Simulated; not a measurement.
**SiH₄ (singlet): one geometry, many settings at distance H1–H2 along a hydrogen transfer = 1.301 Å**

Aim: run SiH₄ (singlet) at one geometry under a spread of methods and options, and see what each costs and gives.

Computed with an electronic-structure code, Gaussian basis. Level: the settings change from run to run.

8 further runs of the same task are left out: 6 that didn't finish, 2 set aside as unsound or not needed.

**1. The geometry**

The geometry derives from fragments relaxed apart (PBE0/def2-TZVP) and kept rigid, so it is no stationary point. A hydrogen atom is moved between rigid fragments.

5 atoms, charge 0, spin multiplicity 1.

Atoms are counted from 1 here; the program's logs count them from 0.

Bond lengths: H2–Si3 1.533 Å, Si3–H4 1.526 Å, Si3–H5 1.526 Å. Angles: H2–Si3–H4 113.7°, H2–Si3–H5 113.7°, H4–Si3–H5 91.2°.

**2. CASCI(2,9)/6-31G**

Input file in.yaml:

```yaml
crystal:
  periodic: [false, false, false]
  atoms:
    - {symbol: H, position_ang: [-2.735374, 0.054876, 0.000000]}
    - {symbol: H, position_ang: [-1.434374, 0.054876, 0.000000]}
    - {symbol: Si, position_ang: [0.098626, 0.054876, 0.000000]}
    - {symbol: H, position_ang: [0.710806, -0.819409, 1.090012]}
    - {symbol: H, position_ang: [0.710806, -0.819409, -1.090012]}
basis:
  gaussian: {orbitals: 6-31G}
correlation: {active_space: {window: {electrons: 2, orbitals: 9}, fixed_orbitals: true}}
scf: {lower_state_search: full}
output: {forces: true}
```

Command:

```console
$ dft run in.yaml --threads 1 --pin off --events-out ev --progress --plain --max-ram 2393MiB
```

The log of the run:

```text
Functional definition: HF
  name "HF"
  cite "Fock, Z. Phys. 61, 126 (1930) doi:10.1007/BF01340294"
  parent pbe
  exchange = exact_x
  correlation = 0
268 factors; integrals over basis functions are off by at most 5.0e-4 eV
mean field evaluation 1: about -7917.8073 eV, gradient 6.9e0 eV
mean field evaluation 2: about -7917.8090 eV, gradient 6.9e0 eV
mean field evaluation 4: about -7918.1178 eV, gradient 4.0e-1 eV
mean field evaluation 8: about -7918.1193 eV, gradient 9.7e-7 eV
mean field -7918.11930913 eV, -290.9855175164 hartree, gradient 1.6e-6 eV, S^2 0.000000; 0 other end points of the search recorded, 0 dependent functions left out
reference -7918.11930913 eV, -290.9855175164 hartree; 9, 9 occupied and 12, 12 virtual orbitals, 268 factors
state -7919.36833578 eV, -291.0314183991 hartree
the calculation of the forces begins
Total energy: -7919.36833578 eV, -291.0314183991 hartree
Atom 0 at    -2.735374     0.054876     0.000000 Å, force     0.269383    -0.412015    -0.000000 eV/Å
Atom 1 at    -1.434374     0.054876     0.000000 Å, force    -0.874564     0.905003     0.000000 eV/Å
Atom 2 at     0.098626     0.054876     0.000000 Å, force     1.124057    -1.592930     0.000000 eV/Å
Atom 3 at     0.710806    -0.819409     1.090012 Å, force    -0.259438     0.549971     0.220011 eV/Å
Atom 4 at     0.710806    -0.819409    -1.090012 Å, force    -0.259438     0.549971    -0.220011 eV/Å
Dipole moment:     0.194899     0.143168    -0.000000 e Å
```

Run time: 0.18 s. Hardware: 1 thread of Arm Neoverse V1, shared host.

From the report: 53 determinants; active occupations 1.64, 0.36, 0.00, 0.00, 0.00, 0.00, 0.00, 0.00, 0.00.

**3. BCCD/6-31G**

in.yaml: that of step 2 with these lines changed.

```diff
@@ -10,4 +10,6 @@
   gaussian: {orbitals: 6-31G}
-correlation: {active_space: {window: {electrons: 2, orbitals: 9}, fixed_orbitals: true}}
-scf: {lower_state_search: full}
-output: {forces: true}
+magnetization: {spin_polarized: true, initial_magnetization: 0}
+hamiltonian: {xc: {name: PBE}}
+correlation: {method: bccd, electrons: outside_noble_gas}
+accuracy: high
+scf: {omitted_lower_state_checks: [cluster_reference]}
```

Same command.

The log of the run:

```text
Functional definition: PBE
  name "PBE"
  cite "Perdew, Burke & Ernzerhof, Phys. Rev. Lett. 77, 3865 (1996) doi:10.1103/PhysRevLett.77.3865"
  parent pbe
  parameter kappa = 0.804
  parameter beta = 0.06672455060314922
  exchange = pbe_x(kappa = kappa, mu = beta*pi^2/3)
  correlation = pbe_c(beta = beta)
these checks for a lower state are left out or cut short: cluster_reference
469 factors; integrals over basis functions are off by at most 3.3e-9 eV
mean field evaluation 1: about -7932.2470 eV, gradient 6.0e0 eV
mean field evaluation 2: about -7932.2393 eV, gradient 6.0e0 eV
mean field evaluation 4: about -7929.8681 eV, gradient 1.2e1 eV
mean field evaluation 8: about -7932.5992 eV, gradient 1.1e-1 eV
mean field evaluation 16: about -7932.5992 eV, gradient 1.0e-4 eV
mean field evaluation 32: about -7932.7872 eV, gradient 7.6e-8 eV
mean field -7932.78719073 eV, -291.5245522229 hartree, gradient 7.6e-8 eV, S^2 0.661590; 2 other end points of the search recorded, 0 dependent functions left out
5 core orbitals not correlated: weight in the atoms' cores, before any rotation towards them, 1.000 or more for the frozen orbitals, at most 0.000 for the correlated occupied ones
reference -7919.08989398 eV, -291.0211858518 hartree; 4, 4 occupied and 12, 12 virtual orbitals, 469 factors
second order -1.69067768 eV of doubles, -0.29387723 eV of singles
cycle   1  -2.39388808 eV  change   -4.1e-1 eV  update   6.1e-2
cycle   2  -2.58571155 eV  change   -1.9e-1 eV  update   2.8e-2
cycle   3  -2.60118175 eV  change   -1.5e-2 eV  update   1.0e-2
cycle   4  -2.60120510 eV  change   -2.3e-5 eV  update   5.8e-3
cycle   5  -2.60052207 eV  change    6.8e-4 eV  update   4.2e-3
cycle   6  -2.60119499 eV  change   -6.7e-4 eV  update   3.8e-3
cycle   7  -2.60361119 eV  change   -2.4e-3 eV  update   3.5e-3
cycle   8  -2.60707587 eV  change   -3.5e-3 eV  update   3.1e-3
cycle   9  -2.61036526 eV  change   -3.3e-3 eV  update   2.6e-3
cycle  10  -2.61553103 eV  change   -5.2e-3 eV  update   1.6e-3
cycle  11  -2.61515109 eV  change    3.8e-4 eV  update   1.1e-3
cycle  12  -2.61614164 eV  change   -9.9e-4 eV  update   4.4e-4
cycle  13  -2.61545481 eV  change    6.9e-4 eV  update   3.3e-4
cycle  14  -2.61550999 eV  change   -5.5e-5 eV  update   6.2e-5
cycle  15  -2.61551238 eV  change   -2.4e-6 eV  update   3.2e-5
cycle  16  -2.61553772 eV  change   -2.5e-5 eV  update   9.7e-6
cycle  17  -2.61553246 eV  change    5.3e-6 eV  update   4.6e-6
cycle  18  -2.61553001 eV  change    2.4e-6 eV  update   1.9e-6
cycle  19  -2.61552984 eV  change    1.7e-7 eV  update   9.5e-7
cycle  20  -2.61553003 eV  change   -1.9e-7 eV  update   6.2e-7
cycle  21  -2.61552987 eV  change    1.5e-7 eV  update   5.0e-7
cycle  22  -2.61552954 eV  change    3.3e-7 eV  update   2.9e-7
cycle  23  -2.61552924 eV  change    3.0e-7 eV  update   1.8e-7
cycle  24  -2.61552910 eV  change    1.4e-7 eV  update   1.1e-7
cycle  25  -2.61552897 eV  change    1.3e-7 eV  update   8.2e-8
cycle  26  -2.61552909 eV  change   -1.2e-7 eV  update   5.5e-8
cycle  27  -2.61552903 eV  change    5.5e-8 eV  update   5.3e-8
cycle  28  -2.61552909 eV  change   -6.0e-8 eV  update   6.1e-8
cycle  29  -2.61552908 eV  change    1.1e-8 eV  update   3.2e-8
cycle  30  -2.61552908 eV  change    6.4e-9 eV  update   1.1e-8
cycle  31  -2.61552907 eV  change    1.7e-9 eV  update   4.4e-9
cycle  32  -2.61552907 eV  change   8.8e-10 eV  update   1.9e-9
cycle  33  -2.61552907 eV  change    1.6e-9 eV  update   1.0e-9
cycle  34  -2.61552907 eV  change   6.7e-10 eV  update  4.5e-10
cycle  35  -2.61552907 eV  change   4.3e-10 eV  update  2.5e-10
WARN: the results are in doubt because among natural orbitals full CI differs from the method by -0.101 eV
Total energy: -7921.70542305 eV, -291.1173047723 hartree
In doubt: among natural orbitals full CI differs from the method by -0.101 eV
Checks for a lower state left out: cluster_reference
```

It took 3.9 s on 1 thread of Arm Neoverse V1, shared host.

From the report: ⟨S²⟩ of the determinant 0.662 (pure singlet: 0.00); correlation -2.6155 eV; largest double amplitude 0.18. The determinant is far from a pure spin state, so its energy mixes those of several spin states (harmless only where they are near-degenerate, as at dissociation). Mind the lines of doubt at the end of the log.

**4. CCSDT(Q) on RHF/6-31G***

Input file in.yaml:

```yaml
crystal:
  periodic: [false, false, false]
  atoms:
    - {symbol: H, position_ang: [-2.735374, 0.054876, 0.000000]}
    - {symbol: H, position_ang: [-1.434374, 0.054876, 0.000000]}
    - {symbol: Si, position_ang: [0.098626, 0.054876, 0.000000]}
    - {symbol: H, position_ang: [0.710806, -0.819409, 1.090012]}
    - {symbol: H, position_ang: [0.710806, -0.819409, -1.090012]}
basis:
  gaussian: {orbitals: "6-31G*"}
magnetization: {spin_polarized: false}
correlation: {method: ccsdt_q, electrons: all, diis_vectors: 12}
```

Same command.

The log of the run:

```text
Functional definition: HF
  name "HF"
  cite "Fock, Z. Phys. 61, 126 (1930) doi:10.1007/BF01340294"
  parent pbe
  exchange = exact_x
  correlation = 0
493 factors; integrals over basis functions are off by at most 2.1e-7 eV
mean field evaluation 1: about -7918.6171 eV, gradient 8.0e0 eV
mean field evaluation 2: about -7918.6209 eV, gradient 8.0e0 eV
mean field evaluation 4: about -7919.0174 eV, gradient 5.0e-1 eV
mean field evaluation 8: about -7919.0194 eV, gradient 2.3e-5 eV
mean field evaluation 16: about -7919.0193 eV, gradient 1.7e-1 eV
mean field -7919.01944134 eV, -291.0185967651 hartree, gradient 2.6e-6 eV, S^2 0.000000; 0 other end points of the search recorded, 0 dependent functions left out; unrestricted orbitals would lower it
unrestricted determinant -7920.70927753 eV, -291.0806970995 hartree, S^2 0.9420
reference -7919.01944134 eV, -291.0185967651 hartree; 9, 9 occupied and 18, 18 virtual orbitals, 493 factors
second order -3.26197424 eV of doubles, -0.00000000 eV of singles
cycle   1  -3.94156525 eV  change   -6.8e-1 eV  update   1.2e-1
cycle   2  -4.60097544 eV  change   -6.6e-1 eV  update   8.0e-2
cycle   3  -4.80785030 eV  change   -2.1e-1 eV  update   4.2e-2
cycle   4  -4.80038885 eV  change    7.5e-3 eV  update   2.1e-2
cycle   5  -4.85266539 eV  change   -5.2e-2 eV  update   1.0e-2
cycle   6  -4.85015527 eV  change    2.5e-3 eV  update   4.8e-3
cycle   7  -4.84540231 eV  change    4.8e-3 eV  update   1.9e-3
cycle   8  -4.84836351 eV  change   -3.0e-3 eV  update   9.3e-4
cycle   9  -4.84810183 eV  change    2.6e-4 eV  update   3.3e-4
cycle  10  -4.84763352 eV  change    4.7e-4 eV  update   1.3e-4
cycle  11  -4.84784135 eV  change   -2.1e-4 eV  update   4.6e-5
cycle  12  -4.84782701 eV  change    1.4e-5 eV  update   1.8e-5
cycle  13  -4.84780465 eV  change    2.2e-5 eV  update   7.1e-6
cycle  14  -4.84781350 eV  change   -8.8e-6 eV  update   2.7e-6
cycle  15  -4.84780947 eV  change    4.0e-6 eV  update   1.1e-6
cycle  16  -4.84781009 eV  change   -6.2e-7 eV  update   3.1e-7
perturbative correction -0.00784307 eV, -0.0002882277 hartree
Total energy: -7923.87509450 eV, -291.1970387276 hartree
```

Run time: 4.4 s. Hardware: 1 thread of Arm Neoverse V1, shared host.

From the report: correlation -4.8557 eV; T1 0.027; largest double amplitude 0.48.

**5. MP2 on UHF/6-31++G****

in.yaml: that of step 4 with these lines changed.

```diff
@@ -9,4 +9,6 @@
 basis:
-  gaussian: {orbitals: "6-31G*"}
-magnetization: {spin_polarized: false}
-correlation: {method: ccsdt_q, electrons: all, diis_vectors: 12}
+  gaussian: {orbitals: "6-31++G**"}
+magnetization: {spin_polarized: true, initial_magnetization: 0}
+correlation: {method: mp2, electrons: outside_noble_gas}
+scf: {lower_state_search: off}
+output: {forces: true}
```

Launched as before.

The log of the run:

```text
Functional definition: HF
  name "HF"
  cite "Fock, Z. Phys. 61, 126 (1930) doi:10.1007/BF01340294"
  parent pbe
  exchange = exact_x
  correlation = 0
these checks for a lower state are left out or cut short: starts, cluster_reference, orbital_swaps, neighbouring_geometries, increment
421 factors; integrals over basis functions are off by at most 1.9e-3 eV
mean field evaluation 1: about -7918.7911 eV, gradient 6.0e0 eV
mean field evaluation 2: about -7918.8063 eV, gradient 6.0e0 eV
mean field evaluation 4: about -7919.2992 eV, gradient 3.7e-1 eV
mean field evaluation 8: about -7919.3015 eV, gradient 3.3e-4 eV
mean field evaluation 16: about -7920.8921 eV, gradient 2.5e-1 eV
mean field -7920.89328610 eV, -291.0874592900 hartree, gradient 3.6e-6 eV, S^2 0.938639; 1 other end points of the search recorded, 0 dependent functions left out
5 core orbitals not correlated: weight in the atoms' cores, before any rotation towards them, 1.000 or more for the frozen orbitals, at most 0.000 for the correlated occupied ones
reference -7920.89328610 eV, -291.0874592900 hartree; 4, 4 occupied and 38, 38 virtual orbitals, 421 factors
second order -2.54691326 eV of doubles, -0.00000000 eV of singles
the calculation of the forces begins
Total energy: -7923.44019937 eV, -291.1810566261 hartree
Atom 0 at    -2.735374     0.054876     0.000000 Å, force    -0.064699    -0.145953     0.000000 eV/Å
Atom 1 at    -1.434374     0.054876     0.000000 Å, force    -0.025594     0.237352    -0.000000 eV/Å
Atom 2 at     0.098626     0.054876     0.000000 Å, force     1.265130    -1.687941     0.000000 eV/Å
Atom 3 at     0.710806    -0.819409     1.090012 Å, force    -0.587418     0.798271     0.035242 eV/Å
Atom 4 at     0.710806    -0.819409    -1.090012 Å, force    -0.587418     0.798271    -0.035242 eV/Å
Dipole moment:     0.051754     0.122630    -0.000000 e Å
Checks for a lower state left out: starts, cluster_reference, orbital_swaps, neighbouring_geometries, increment
```

Run time: 0.54 s. Hardware: 1 thread of Arm Neoverse V1, shared host.

From the report: ⟨S²⟩ of the determinant 0.939 (pure singlet: 0.00). The determinant is far from a pure spin state, so its energy mixes those of several spin states (harmless only where they are near-degenerate, as at dissociation).

**6. HF/cc-pVDZ**

in.yaml: that of step 5 with these lines changed.

```diff
@@ -9,6 +9,5 @@
 basis:
-  gaussian: {orbitals: "6-31++G**"}
-magnetization: {spin_polarized: true, initial_magnetization: 0}
-correlation: {method: mp2, electrons: outside_noble_gas}
-scf: {lower_state_search: off}
-output: {forces: true}
+  gaussian: {orbitals: cc-pVDZ}
+magnetization: {spin_polarized: false}
+hamiltonian: {xc: hf}
+output: {orbitals: {seedname: orbitals}}
```

Launched as before.

The log of the run:

```text
Functional definition: HF
  name "HF"
  cite "Fock, Z. Phys. 61, 126 (1930) doi:10.1007/BF01340294"
  parent pbe
  exchange = exact_x
  correlation = 0
357 factors; integrals over basis functions are off by at most 1.2e-3 eV
mean field evaluation 1: about -7919.2277 eV, gradient 8.4e0 eV
mean field evaluation 2: about -7919.2289 eV, gradient 8.4e0 eV
mean field evaluation 4: about -7919.6529 eV, gradient 4.7e-1 eV
mean field evaluation 8: about -7919.6545 eV, gradient 1.1e-4 eV
mean field -7919.65451359 eV, -291.0419352397 hartree, gradient 1.2e-5 eV, S^2 0.000000; 0 other end points of the search recorded, 0 dependent functions left out
reference -7919.65451359 eV, -291.0419352397 hartree; 9, 9 occupied and 29, 29 virtual orbitals, 357 factors
Total energy: -7919.65451359 eV, -291.0419352397 hartree
```

Run time: 0.18 s. Hardware: 1 thread of Arm Neoverse V1, shared host.

[end of part 1 of 2]
